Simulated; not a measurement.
MgSe (rock salt, Fm-3m), plane-wave PAW r²SCAN, all energies at zero smearing, with the estimated change up to a 700 eV cutoff added, with one set of potentials and settings (totals compare only within such a set). Cell of 2 atoms (1 Se, 1 Mg): -7407.458 eV.

```json
[
 {"element": "Se", "reference phase": "P3_121, 3 atoms in the cell", "E (eV/atom)": "-5478.1269"},
 {"element": "Mg", "reference phase": "P6_3/mmc, 2 atoms in the cell", "E (eV/atom)": "-1926.4086"}
]
```

Formation energy per atom, worked out: (-7407.458 − 1×(-5478.1269) − 1×(-1926.4086))/2 = -1.461 eV/atom (-141 kJ per mol of atoms), at 0 K, without zero-point energy or fitted corrections.

Measured, for comparison: ΔH_f (eV/atom) -1.52 [room temperature; 298 K; as given in Yubo Zhang, Daniil A. Kitchaev, Julia Yang et al., npj Computational Materials (2018), doi:10.1038/s41524-018-0065-z] against -1.46. The calculation is for a static lattice.

The r²SCAN relaxation kept the symmetry of its start. The references are the lowest solids computed at this level, not always the standard phases.

Potentials: the later of the program's two PAW sets.
